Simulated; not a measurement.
# BSiNH (sextet): correlated methods under varied settings, part 2 of 2

Gaussian basis; the settings change from run to run.

## (5) MP2 on ROHF/cc-pVDZ

The input, in.yaml:

```yaml
crystal:
  periodic: [false, false, false]
  atoms:
    - {symbol: N, position_ang: [0.000000, 0.051693, 2.035342]}
    - {symbol: B, position_ang: [0.000000, 0.044493, 0.712376]}
    - {symbol: Si, position_ang: [0.000000, -0.083412, -1.214889]}
    - {symbol: H, position_ang: [0.000000, 1.128664, -2.072682]}
basis:
  gaussian: {orbitals: cc-pVDZ}
magnetization: {spin_polarized: false, initial_magnetization: 5}
hamiltonian: {pseudopotentials: {relativity: scalar}}
correlation: {method: mp2, electrons: outside_noble_gas}
scf: {lower_state_search: light}
output: {forces: true}
```

Run with:

```bash
> dft run in.yaml --threads 1 --pin off --events-out ev --progress --plain --max-ram 2393MiB
```

Log:

```text
Functional definition: HF
  name "HF"
  cite "Fock, Z. Phys. 61, 126 (1930) doi:10.1007/BF01340294"
  parent pbe
  exchange = exact_x
  correlation = 0
496 factors; integrals over basis functions are off by at most 1.3e-3 eV
mean field evaluation 1: about -10037.8955 eV, gradient 1.3e1 eV
mean field evaluation 2: about -10038.0106 eV, gradient 1.3e1 eV
mean field evaluation 4: about -10040.0578 eV, gradient 2.1e0 eV
mean field evaluation 8: about -10040.1754 eV, gradient 5.4e-1 eV
mean field evaluation 16: about -10040.1949 eV, gradient 2.4e-4 eV
mean field evaluation 32: about -10039.3541 eV, gradient 7.0e0 eV
mean field evaluation 64: about -10039.1067 eV, gradient 1.9e-4 eV
mean field -10040.19487580 eV, -368.9703561973 hartree, gradient 3.7e-6 eV, S^2 8.750000; 7 other end points of the search recorded, 0 dependent functions left out
mean field evaluation 96: about -10039.3427 eV, gradient 1.9e0 eV
7 core orbitals not correlated: weight in the atoms' cores, before any rotation towards them, 1.000 or more for the frozen orbitals, at most 0.000 for the correlated occupied ones
reference -10040.19487580 eV, -368.9703561973 hartree; 9, 4 occupied and 35, 40 virtual orbitals, 496 factors
second order -5.62896533 eV of doubles, -0.14846813 eV of singles
the calculation of the forces begins
Total energy: -10045.97230925 eV, -369.1826729605 hartree
Relativity: scalar
Atom 0 at     0.000000     0.051693     2.035342 Å, force     0.000000     0.495697    10.248045 eV/Å
Atom 1 at     0.000000     0.044493     0.712376 Å, force    -0.000000    -0.964362   -10.446070 eV/Å
Atom 2 at     0.000000    -0.083412    -1.214889 Å, force     0.000000     0.016211     0.762366 eV/Å
Atom 3 at     0.000000     1.128664    -2.072682 Å, force    -0.000000     0.452454    -0.564341 eV/Å
Dipole moment:     0.000000    -0.020141    -0.094014 e Å
```

It took 1.6 s on 1 thread of Arm Neoverse V2, shared host.

## (6) BCCD on ROHF/def2-SVP

The input, in.yaml:

```yaml
crystal:
  periodic: [false, false, false]
  atoms:
    - {symbol: N, position_ang: [0.000000, 0.051693, 2.035342]}
    - {symbol: B, position_ang: [0.000000, 0.044493, 0.712376]}
    - {symbol: Si, position_ang: [0.000000, -0.083412, -1.214889]}
    - {symbol: H, position_ang: [0.000000, 1.128664, -2.072682]}
basis:
  gaussian: {orbitals: def2-SVP}
magnetization: {spin_polarized: false, initial_magnetization: 5}
correlation: {method: bccd, electrons: valence}
```

Same command.

Log:

```text
Functional definition: HF
  name "HF"
  cite "Fock, Z. Phys. 61, 126 (1930) doi:10.1007/BF01340294"
  parent pbe
  exchange = exact_x
  correlation = 0
505 factors; integrals over basis functions are off by at most 1.1e-3 eV
mean field evaluation 1: about -10017.7713 eV, gradient 1.3e1 eV
mean field evaluation 2: about -10017.8259 eV, gradient 1.3e1 eV
mean field evaluation 4: about -10019.8512 eV, gradient 2.1e0 eV
mean field evaluation 8: about -10019.9615 eV, gradient 5.5e-1 eV
mean field evaluation 16: about -10019.9840 eV, gradient 2.1e-4 eV
mean field evaluation 32: about -10015.9532 eV, gradient 1.3e1 eV
mean field evaluation 64: about -10019.8820 eV, gradient 1.5e0 eV
mean field evaluation 96: about -10016.7968 eV, gradient 1.4e1 eV
mean field evaluation 128: about -10019.3601 eV, gradient 2.8e0 eV
mean field evaluation 160: about -10018.7445 eV, gradient 5.9e-3 eV
mean field evaluation 192: about -10018.2979 eV, gradient 5.6e-1 eV
mean field evaluation 224: about -10017.7182 eV, gradient 5.6e-2 eV
mean field evaluation 256: about -10015.6028 eV, gradient 1.4e1 eV
mean field evaluation 288: about -10014.8996 eV, gradient 7.7e0 eV
mean field evaluation 320: about -10017.5407 eV, gradient 1.3e1 eV
mean field evaluation 352: about -10018.4821 eV, gradient 1.6e0 eV
mean field evaluation 384: about -10016.4767 eV, gradient 7.0e-1 eV
mean field evaluation 416: about -10019.9840 eV, gradient 9.8e-4 eV
mean field evaluation 448: about -10018.7445 eV, gradient 3.9e-4 eV
mean field evaluation 480: about -10018.3008 eV, gradient 3.2e-2 eV
mean field evaluation 512: about -10014.8893 eV, gradient 6.7e0 eV
mean field evaluation 544: about -10016.0100 eV, gradient 2.5e0 eV
mean field evaluation 576: about -10016.3038 eV, gradient 6.6e-1 eV
mean field evaluation 608: about -10017.7179 eV, gradient 1.9e-2 eV
mean field evaluation 640: about -10017.1139 eV, gradient 2.6e-1 eV
mean field evaluation 672: about -10016.4670 eV, gradient 3.6e-1 eV
mean field evaluation 704: about -10019.9839 eV, gradient 1.1e-1 eV
mean field evaluation 736: about -10018.8634 eV, gradient 4.2e-1 eV
mean field evaluation 768: about -10017.7180 eV, gradient 7.8e-4 eV
mean field evaluation 800: about -10016.4694 eV, gradient 3.6e-2 eV
mean field -10019.98402228 eV, -368.2276210296 hartree, gradient 3.0e-6 eV, S^2 8.750000; 15 other end points of the search recorded, 0 dependent functions left out
mean field evaluation 832: about -10020.2255 eV, gradient 1.6e-4 eV
mean field evaluation 864: about -10020.2146 eV, gradient 2.9e-1 eV
determinant -10019.98402228 eV, -368.2276210296 hartree, with singles and doubles -10026.87364468 eV, -368.4808099829 hartree
determinant -10018.86532023 eV, -368.1865094878 hartree, with singles and doubles -10025.73109458 eV, -368.4388220412 hartree
determinant -10018.74452914 eV, -368.1820704968 hartree, with singles and doubles -10025.86465660 eV, -368.4437303550 hartree
determinant -10018.30085712 eV, -368.1657658511 hartree, with singles and doubles -10025.38822468 eV, -368.4262218049 hartree
determinant -10017.71795113 eV, -368.1443444509 hartree, with singles and doubles -10024.82510600 eV, -368.4055275749 hartree
determinant -10017.11522986 eV, -368.1221948528 hartree, with singles and doubles -10024.14578100 eV, -368.3805628417 hartree
7 core orbitals not correlated: weight in the atoms' cores, before any rotation towards them, 1.000 or more for the frozen orbitals, at most 0.000 for the correlated occupied ones
reference -10019.98402228 eV, -368.2276210296 hartree; 9, 4 occupied and 35, 40 virtual orbitals, 505 factors
second order -5.62738021 eV of doubles, -0.14953283 eV of singles
cycle   1  -6.88800330 eV  change    1.6e-3 eV  update   5.6e-3
cycle   2  -6.88581862 eV  change    2.2e-3 eV  update   2.2e-3
cycle   3  -6.88450320 eV  change    1.3e-3 eV  update   1.5e-3
cycle   4  -6.88463769 eV  change   -1.3e-4 eV  update   7.7e-4
cycle   5  -6.88494536 eV  change   -3.1e-4 eV  update   4.7e-4
cycle   6  -6.88501100 eV  change   -6.6e-5 eV  update   3.6e-4
cycle   7  -6.88502668 eV  change   -1.6e-5 eV  update   2.7e-4
cycle   8  -6.88500346 eV  change    2.3e-5 eV  update   1.7e-4
cycle   9  -6.88494918 eV  change    5.4e-5 eV  update   8.8e-5
cycle  10  -6.88494456 eV  change    4.6e-6 eV  update   4.3e-5
cycle  11  -6.88495256 eV  change   -8.0e-6 eV  update   2.4e-5
cycle  12  -6.88495390 eV  change   -1.3e-6 eV  update   1.2e-5
Total energy: -10026.86897617 eV, -368.4806384185 hartree
```

It took 6.5 s on 1 thread of Arm Neoverse V2, shared host.

From the report: correlation -6.8850 eV; largest double amplitude 0.04.

## (7) CCSD/cc-pVDZ

Edit in.yaml of step 6 so:

```diff
@@ -8,4 +8,5 @@
 basis:
-  gaussian: {orbitals: def2-SVP}
+  gaussian: {orbitals: cc-pVDZ}
 magnetization: {spin_polarized: false, initial_magnetization: 5}
-correlation: {method: bccd, electrons: valence}
+hamiltonian: {xc: {name: PBE}}
+correlation: {method: ccsd, electrons: valence}
```

The command is unchanged.

Log:

```text
Functional definition: PBE
  name "PBE"
  cite "Perdew, Burke & Ernzerhof, Phys. Rev. Lett. 77, 3865 (1996) doi:10.1103/PhysRevLett.77.3865"
  parent pbe
  parameter kappa = 0.804
  parameter beta = 0.06672455060314922
  exchange = pbe_x(kappa = kappa, mu = beta*pi^2/3)
  correlation = pbe_c(beta = beta)
496 factors; integrals over basis functions are off by at most 1.3e-3 eV
mean field evaluation 1: about -10041.5499 eV, gradient 2.0e1 eV
mean field evaluation 2: about -10041.5482 eV, gradient 2.0e1 eV
mean field evaluation 4: about -10032.9449 eV, gradient 3.9e1 eV
mean field evaluation 8: about -10043.2739 eV, gradient 3.8e-1 eV
mean field evaluation 16: about -10043.2759 eV, gradient 1.6e-3 eV
mean field evaluation 32: about -10042.4259 eV, gradient 1.7e0 eV
mean field evaluation 64: about -10042.2146 eV, gradient 7.1e-1 eV
mean field evaluation 96: about -10042.6665 eV, gradient 2.5e0 eV
mean field -10043.27588251 eV, -369.0835811053 hartree, gradient 1.9e-6 eV, S^2 8.750000; 12 other end points of the search recorded, 0 dependent functions left out
mean field evaluation 128: about -10024.0731 eV, gradient 4.0e0 eV
7 core orbitals not correlated: weight in the atoms' cores, before any rotation towards them, 1.000 or more for the frozen orbitals, at most 0.000 for the correlated occupied ones
reference -10023.86048632 eV, -368.3700784556 hartree; 9, 4 occupied and 35, 40 virtual orbitals, 496 factors
second order -6.04903657 eV of doubles, -0.48976206 eV of singles
cycle   1  -7.17786887 eV  change   -6.4e-1 eV  update   6.4e-2
cycle   2  -7.37639995 eV  change   -2.0e-1 eV  update   2.5e-2
cycle   3  -7.43938982 eV  change   -6.3e-2 eV  update   1.0e-2
cycle   4  -7.44392584 eV  change   -4.5e-3 eV  update   5.1e-3
cycle   5  -7.44487486 eV  change   -9.5e-4 eV  update   2.6e-3
cycle   6  -7.44539279 eV  change   -5.2e-4 eV  update   1.6e-3
cycle   7  -7.44573576 eV  change   -3.4e-4 eV  update   1.0e-3
cycle   8  -7.44605050 eV  change   -3.1e-4 eV  update   7.4e-4
cycle   9  -7.44613686 eV  change   -8.6e-5 eV  update   5.2e-4
cycle  10  -7.44603554 eV  change    1.0e-4 eV  update   3.2e-4
cycle  11  -7.44617545 eV  change   -1.4e-4 eV  update   1.9e-4
cycle  12  -7.44616544 eV  change    1.0e-5 eV  update   1.1e-4
cycle  13  -7.44621241 eV  change   -4.7e-5 eV  update   4.6e-5
cycle  14  -7.44619188 eV  change    2.1e-5 eV  update   2.3e-5
cycle  15  -7.44618505 eV  change    6.8e-6 eV  update   9.6e-6
Total energy: -10031.30667137 eV, -368.6437207090 hartree
```

Run time: 7 s. Hardware: 1 thread of Arm Neoverse V2, shared host.

From the report: correlation -7.4462 eV; T1 0.028; largest double amplitude 0.03. The orbitals are Kohn-Sham ones, so correlation energy and T1 don't compare with those on Hartree-Fock orbitals.

## (8) All runs side by side

Where basis and cores are those of an earlier UCCSDT(Q)/cc-pVDZ run (-10031.6745 eV), and the state is the same kind, the miss against it is given.

| level | correlated | functions | energy (eV) | from UCCSDT(Q) (meV) | time |
| --- | --- | --- | --- | --- | --- |
| CCSD on UHF/cc-pVDZ | valence | 51 | -10031.4446 | 229.9 | 1.2 s |
| CCSD on ROHF/STO-3G | outside noble gas | 20 | -9906.6580 |  | 0.96 s |
| BCCD on UHF/STO-3G | outside noble gas | 20 | -9906.6570 |  | 0.6 s |
| MP2 on ROHF/cc-pVDZ (relativity set) | outside noble gas | 51 | -10045.9723 |  | 1.6 s |
| BCCD on ROHF/def2-SVP | valence | 51 | -10026.8690 |  | 6.5 s |
| CCSD/cc-pVDZ (on PBE orbitals) | valence | 51 | -10031.3067 | 367.8 | 7 s |

## (9) Outcome

This closing draws on all 2 parts.

| quantity | value |
| --- | --- |
| runs | 6 |
| quickest | BCCD on UHF/STO-3G, 0.6 s |
| slowest | CCSD/cc-pVDZ (on PBE orbitals), 7 s |

What this shows: Total energies in different bases, with other cores or another treatment of relativity can't be set against each other. CCSD/cc-pVDZ (on PBE orbitals) took 12 times as long as BCCD on UHF/STO-3G; the jobs differ in more than the method. Among the correlated runs with a miss given, it spans +230 to +368 meV. Cores frozen from Kohn-Sham orbitals shift the total energy.
